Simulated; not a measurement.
# The magnesium atom (singlet): density functionals in 6-31G*, part 2 of 2

Gaussian basis; 6-31G*, all electrons in the functionals, frozen cores in the correlation of double hybrids and RPA. The steps go on from the part before.

## (11) r2SCAN0 (restricted)

in.yaml reads:

```yaml
crystal:
  periodic: [false, false, false]
  atoms:
    - {symbol: Mg, position_ang: [0.000000, 0.000000, 0.000000]}
basis:
  gaussian: {orbitals: "6-31G*"}
hamiltonian: {xc: {name: r2SCAN0}}
```

On the command line:

```console
$ dft run in.yaml --threads 1 --pin off --events-out ev --progress --plain --max-ram 2393MiB
```

The log of the run:

```text
Functional definition: r2SCAN0
  name "r2SCAN0"
  cite "Bursch, Neugebauer, Ehlert & Grimme, J. Chem. Phys. 156, 134105 (2022) doi:10.1063/5.0086040"
  cite "Furness, Kaplan, Ning, Perdew & Sun, J. Phys. Chem. Lett. 11, 8208 (2020) doi:10.1021/acs.jpclett.0c02405"
  cite "Furness, Kaplan, Ning, Perdew & Sun, J. Phys. Chem. Lett. 11, 9248 (2020) doi:10.1021/acs.jpclett.0c03077"
  parent r2scan
  parameter a = 0.25
  parameter k0 = 0.174
  parameter k1 = 0.065
  parameter a1 = 4.9479
  exchange = (1 - a)*r2scan_x(k0 = k0, k1 = k1, a1 = a1) + a*exact_x
  correlation = r2scan_c
177 factors; their error is unknown
mean field evaluation 1: about -5442.6895 eV, gradient 3.1e-1 eV
mean field evaluation 2: about -5442.6898 eV, gradient 6.3e-2 eV
mean field evaluation 4: about -5442.7585 eV, gradient 1.7e-3 eV
mean field -5442.75852523 eV, -200.0176865679 hartree, gradient 7.5e-5 eV, S^2 0.000000; 0 other end points of the search recorded, 0 dependent functions left out
reference -5442.75853131 eV, -200.0176867916 hartree; 6, 6 occupied and 13, 13 virtual orbitals, 177 factors
Total energy: -5442.75853131 eV, -200.0176867916 hartree
```

Run time: 0.39 s. Hardware: 1 thread of Intel Xeon Platinum 8488C, shared host.

## (12) BHLYP (restricted)

in.yaml, as its differences from that of step 11:

```diff
@@ -6,2 +6,2 @@
   gaussian: {orbitals: "6-31G*"}
-hamiltonian: {xc: {name: r2SCAN0}}
+hamiltonian: {xc: {name: BHLYP}}
```

Same command.

The log of the run:

```text
Functional definition: BHLYP
  name "BHLYP"
  cite "Becke, J. Chem. Phys. 98, 1372 (1993) doi:10.1063/1.464304"
  cite "Becke, Phys. Rev. A 38, 3098 (1988) doi:10.1103/PhysRevA.38.3098"
  cite "Lee, Yang & Parr, Phys. Rev. B 37, 785 (1988) doi:10.1103/PhysRevB.37.785"
  parameter a = 0.5
  exchange = (1 - a)*b88_x + a*exact_x
  correlation = lyp_c
91 factors; integrals over basis functions are off by at most 5.0e-5 eV
mean field evaluation 1: about -5443.9001 eV, gradient 2.2e-1 eV
mean field evaluation 2: about -5443.8998 eV, gradient 1.9e-1 eV
mean field evaluation 4: about -5443.9000 eV, gradient 2.7e-3 eV
mean field evaluation 8: about -5443.9000 eV, gradient 8.4e-6 eV
mean field -5443.90001545 eV, -200.0596355599 hartree, gradient 8.5e-6 eV, S^2 0.000000; 0 other end points of the search recorded, 0 dependent functions left out
reference -5443.90011191 eV, -200.0596391047 hartree; 6, 6 occupied and 13, 13 virtual orbitals, 91 factors
Total energy: -5443.90011191 eV, -200.0596391047 hartree
```

Run time: 0.18 s. Hardware: 1 thread of Intel Xeon Platinum 8488C, shared host.

## (13) CAM-B3LYP (restricted)

in.yaml, as its differences from that of step 12:

```diff
@@ -6,2 +6,2 @@
   gaussian: {orbitals: "6-31G*"}
-hamiltonian: {xc: {name: BHLYP}}
+hamiltonian: {xc: {name: CAM-B3LYP}}
```

Launched as before.

The log of the run (excerpt; [...] marks lines left out):

```text
Functional definition: CAM-B3LYP
  name "CAM-B3LYP"
  cite "Yanai, Tew & Handy, Chem. Phys. Lett. 393, 51 (2004) doi:10.1016/j.cplett.2004.06.011"
  cite "Iikura, Tsuneda, Yanai & Hirao, J. Chem. Phys. 115, 3540 (2001) doi:10.1063/1.1383587"
  cite "Becke, Phys. Rev. A 38, 3098 (1988) doi:10.1103/PhysRevA.38.3098"
  cite "Lee, Yang & Parr, Phys. Rev. B 37, 785 (1988) doi:10.1103/PhysRevB.37.785"
  cite "Vosko, Wilk & Nusair, Can. J. Phys. 58, 1200 (1980) doi:10.1139/p80-159"
[...]
  # Exact exchange under (alpha + beta erf(omega r))/r, Becke's under what is left of 1/r.
[...]
170 factors; their error is unknown
55 factors; integrals over basis functions are off by at most 7.0e-5 eV
[...]
mean field -5443.80793235 eV, -200.0562515685 hartree, gradient 1.4e-5 eV, S^2 0.000000; 0 other end points of the search recorded, 0 dependent functions left out
reference -5443.80800222 eV, -200.0562541360 hartree; 6, 6 occupied and 13, 13 virtual orbitals, 170 factors
Total energy: -5443.80800222 eV, -200.0562541360 hartree
```

Wall time 0.24 s (1 thread of Intel Xeon Platinum 8488C, shared host).

## (14) wB97X-V (restricted)

in.yaml, as its differences from that of step 13:

```diff
@@ -6,2 +6,2 @@
   gaussian: {orbitals: "6-31G*"}
-hamiltonian: {xc: {name: CAM-B3LYP}}
+hamiltonian: {xc: {name: wB97X-V}}
```

Launched as before.

The log of the run (excerpt; [...] marks lines left out):

```text
Functional definition: wB97X-V
  name "wB97X-V"
  cite "Mardirossian & Head-Gordon, Phys. Chem. Chem. Phys. 16, 9904 (2014) doi:10.1039/C3CP54374A"
  cite "Becke, J. Chem. Phys. 107, 8554 (1997) doi:10.1063/1.475007"
  cite "Vydrov & Van Voorhis, J. Chem. Phys. 133, 244103 (2010) doi:10.1063/1.3521275"
[...]
      + integral(e_c_pw_opposite_spin*poly(b97_u_opposite, cos0, cos1)) + vv10(b, c)
170 factors; their error is unknown
55 factors; integrals over basis functions are off by at most 2.4e-5 eV
[...]
mean field -5442.70053777 eV, -200.0155555683 hartree, gradient 1.7e-5 eV, S^2 0.000000; 0 other end points of the search recorded, 0 dependent functions left out
reference -5442.70053664 eV, -200.0155555265 hartree; 6, 6 occupied and 13, 13 virtual orbitals, 170 factors
Total energy: -5442.70053664 eV, -200.0155555265 hartree
```

Wall time 0.81 s (1 thread of Intel Xeon Platinum 8488C, shared host).

## (15) wB97M-V (restricted)

in.yaml, as its differences from that of step 14:

```diff
@@ -6,2 +6,3 @@
   gaussian: {orbitals: "6-31G*"}
-hamiltonian: {xc: {name: wB97X-V}}
+hamiltonian: {xc: {name: wB97M-V}}
+output: {orbitals: {seedname: orbitals}}
```

Launched as before.

The log of the run (excerpt; [...] marks lines left out):

```text
Functional definition: wB97M-V
  name "wB97M-V"
  cite "Mardirossian & Head-Gordon, J. Chem. Phys. 144, 214110 (2016) doi:10.1063/1.4952647"
  cite "Becke, J. Chem. Phys. 107, 8554 (1997) doi:10.1063/1.475007"
  cite "Vydrov & Van Voorhis, J. Chem. Phys. 133, 244103 (2010) doi:10.1063/1.3521275"
  # Of w^i u^j: cxij and so on, Table III.
[...]
  gx(w, u) = 1 - cx + cx01*u + cx10*w
  gss(w, u) = css00 + css04*u^4 + css10*w + css20*w^2 + css43*w^4*u^3
  gos(w, u) = cos00 + cos10*w + (cos20 + cos21*u)*w^2 + (cos60 + cos61*u)*w^6
[...]
      + integral(e_c_pw_mod_opposite_spin*gos(b97_w_opposite, b97_u_opposite)) + vv10(b, c)
170 factors; their error is unknown
55 factors; integrals over basis functions are off by at most 2.4e-5 eV
[...]
mean field -5443.57577153 eV, -200.0477198154 hartree, gradient 7.2e-5 eV, S^2 0.000000; 0 other end points of the search recorded, 0 dependent functions left out
reference -5443.57580031 eV, -200.0477208732 hartree; 6, 6 occupied and 13, 13 virtual orbitals, 170 factors
Total energy: -5443.57580031 eV, -200.0477208732 hartree
```

Wall time 0.57 s (1 thread of Intel Xeon Platinum 8488C, shared host).

## (16) HSE06 (restricted)

in.yaml reads:

```yaml
crystal:
  periodic: [false, false, false]
  atoms:
    - {symbol: Mg, position_ang: [0.000000, 0.000000, 0.000000]}
basis:
  gaussian: {orbitals: "6-31G*"}
hamiltonian: {xc: {name: HSE06}}
```

Same command.

The log of the run (excerpt; [...] marks lines left out):

```text
Functional definition: HSE06
  name "HSE06"
  cite "Heyd, Scuseria & Ernzerhof, J. Chem. Phys. 118, 8207 (2003) doi:10.1063/1.1564060"
  cite "Krukau, Vydrov, Izmaylov & Scuseria, J. Chem. Phys. 125, 224106 (2006) doi:10.1063/1.2404663"
  cite "Heyd & Scuseria, J. Chem. Phys. 120, 7274 (2004) doi:10.1063/1.1668634"
  cite "Ernzerhof & Perdew, J. Chem. Phys. 109, 3313 (1998) doi:10.1063/1.476928"
  cite "Perdew, Burke & Ernzerhof, Phys. Rev. Lett. 77, 3865 (1996) doi:10.1103/PhysRevLett.77.3865"
  parent pbe
[...]
  # The whole range is PBE's own exchange, as in plane waves. The composition of these papers is wPBEh.
[...]
177 factors; their error is unknown
19 factors; integrals over basis functions are off by at most 4.7e-5 eV
[...]
mean field -5440.73061476 eV, -199.9431622327 hartree, gradient 2.3e-5 eV, S^2 0.000000; 0 other end points of the search recorded, 0 dependent functions left out
reference -5440.73063866 eV, -199.9431631113 hartree; 6, 6 occupied and 13, 13 virtual orbitals, 177 factors
Total energy: -5440.73063866 eV, -199.9431631113 hartree
```

It took 0.21 s on 1 thread of Intel Xeon Platinum 8488C, shared host.

## (17) B2PLYP (restricted)

in.yaml, as its differences from that of step 16:

```diff
@@ -6,2 +6,3 @@
   gaussian: {orbitals: "6-31G*"}
-hamiltonian: {xc: {name: HSE06}}
+hamiltonian: {xc: {name: B2PLYP}}
+correlation: {electrons: outside_noble_gas}
```

Same command.

The log of the run (excerpt; [...] marks lines left out):

```text
Functional definition: B2PLYP
  name "B2PLYP"
  cite "Grimme, J. Chem. Phys. 124, 034108 (2006) doi:10.1063/1.2148954"
  cite "Becke, Phys. Rev. A 38, 3098 (1988) doi:10.1103/PhysRevA.38.3098"
  cite "Lee, Yang & Parr, Phys. Rev. B 37, 785 (1988) doi:10.1103/PhysRevB.37.785"
[...]
91 factors; integrals over basis functions are off by at most 5.0e-5 eV
[...]
mean field -5440.50923836 eV, -199.9350268001 hartree, gradient 1.2e-6 eV, S^2 0.000000; 0 other end points of the search recorded, 0 dependent functions left out
5 core orbitals not correlated: weight in the atoms' cores, before any rotation towards them, 1.000 or more for the frozen orbitals, at most 0.000 for the correlated occupied ones
reference -5440.50932781 eV, -199.9350300874 hartree; 1, 1 occupied and 13, 13 virtual orbitals, 91 factors
second order -0.80686402 eV of doubles, -0.00000000 eV of singles
Total energy: -5440.72718110 eV, -199.9430360480 hartree
```

It took 0.24 s on 1 thread of Intel Xeon Platinum 8488C, shared host.

## (18) PBE-QIDH (restricted)

in.yaml, as its differences from that of step 17:

```diff
@@ -6,3 +6,3 @@
   gaussian: {orbitals: "6-31G*"}
-hamiltonian: {xc: {name: B2PLYP}}
+hamiltonian: {xc: {name: PBE-QIDH}}
 correlation: {electrons: outside_noble_gas}
```

Same command.

The log of the run (excerpt; [...] marks lines left out):

```text
Functional definition: PBE-QIDH
  name "PBE-QIDH"
  cite "Brémond, Sancho-García, Pérez-Jiménez & Adamo, J. Chem. Phys. 141, 031101 (2014) doi:10.1063/1.4890314"
  cite "Perdew, Burke & Ernzerhof, Phys. Rev. Lett. 77, 3865 (1996) doi:10.1103/PhysRevLett.77.3865"
[...]
91 factors; integrals over basis functions are off by at most 5.0e-5 eV
[...]
mean field -5438.07557632 eV, -199.8455913697 hartree, gradient 7.2e-7 eV, S^2 0.000000; 0 other end points of the search recorded, 0 dependent functions left out
5 core orbitals not correlated: weight in the atoms' cores, before any rotation towards them, 1.000 or more for the frozen orbitals, at most 0.000 for the correlated occupied ones
reference -5438.07558352 eV, -199.8455916345 hartree; 1, 1 occupied and 13, 13 virtual orbitals, 91 factors
second order -0.72486683 eV of doubles, -0.00000000 eV of singles
Total energy: -5438.31720580 eV, -199.8544710893 hartree
```

It took 0.21 s on 1 thread of Intel Xeon Platinum 8488C, shared host.

## (19) RPA-PBE

in.yaml reads:

```yaml
crystal:
  periodic: [false, false, false]
  atoms:
    - {symbol: Mg, position_ang: [0.000000, 0.000000, 0.000000]}
basis:
  gaussian: {orbitals: "6-31G*"}
hamiltonian: {xc: {name: PBE}}
correlation: {method: rpa, electrons: outside_noble_gas}
```

The command is unchanged.

The log of the run:

```text
Functional definition: PBE
  name "PBE"
  cite "Perdew, Burke & Ernzerhof, Phys. Rev. Lett. 77, 3865 (1996) doi:10.1103/PhysRevLett.77.3865"
  parent pbe
  parameter kappa = 0.804
  parameter beta = 0.06672455060314922
  exchange = pbe_x(kappa = kappa, mu = beta*pi^2/3)
  correlation = pbe_c(beta = beta)
91 factors; integrals over basis functions are off by at most 5.0e-5 eV
mean field evaluation 1: about -5440.3765 eV, gradient 1.1e0 eV
mean field evaluation 2: about -5440.3762 eV, gradient 1.1e0 eV
mean field evaluation 4: about -5440.3782 eV, gradient 1.1e-2 eV
mean field evaluation 8: about -5440.3782 eV, gradient 2.4e-6 eV
mean field -5440.37815046 eV, -199.9302094086 hartree, gradient 3.9e-6 eV, S^2 0.000000; 0 other end points of the search recorded, 0 dependent functions left out
5 core orbitals not correlated: weight in the atoms' cores, before any rotation towards them, 1.000 or more for the frozen orbitals, at most 0.000 for the correlated occupied ones
reference -5431.18159868 eV, -199.5922423644 hartree; 1, 1 occupied and 13, 13 virtual orbitals, 91 factors
Total energy: -5432.87244328 eV, -199.6543797573 hartree
```

Run time: 0.24 s. Hardware: 1 thread of Intel Xeon Platinum 8488C, shared host.

## (20) Side by side

```tsv
functional	energy (eV)	⟨S²⟩	time
SPW92	-5417.9514	0.000	0.18 s
PBE	-5440.3782	0.000	0.27 s
BLYP	-5444.0618	0.000	0.24 s
revPBE	-5442.5858	0.000	0.24 s
r2SCAN	-5442.8519	0.000	0.57 s
B97M-V	-5442.5393	0.000	0.63 s
PBE0	-5440.8796	0.000	0.18 s
B3LYP	-5444.4364	0.000	0.3 s
r2SCANh	-5442.8139	0.000	0.51 s
r2SCAN0	-5442.7585	0.000	0.39 s
BHLYP	-5443.9001	0.000	0.18 s
CAM-B3LYP	-5443.8080	0.000	0.24 s
wB97X-V	-5442.7005	0.000	0.81 s
wB97M-V	-5443.5758	0.000	0.57 s
HSE06	-5440.7306	0.000	0.21 s
B2PLYP	-5440.7272	0.000	0.24 s
PBE-QIDH	-5438.3172	0.000	0.21 s
RPA-PBE	-5432.8724	0.000	0.24 s
```

Orbital levels of the runs that wrote orbitals: PBE HOMO -4.71, LUMO -1.31 eV; PBE0 HOMO -5.43, LUMO -0.75 eV; wB97M-V HOMO -7.14, LUMO 0.75 eV.

## (21) Results

What follows sums up all 2 parts.

| quantity | value |
| --- | --- |
| spread of total energies | 26.5 eV |
| quickest, slowest | SPW92 0.18 s, wB97X-V 0.81 s |

What this shows: Total energies of different functionals can't be ranked; only differences within one functional count. These atomic energies are the zero for atomisation energies at the same level.
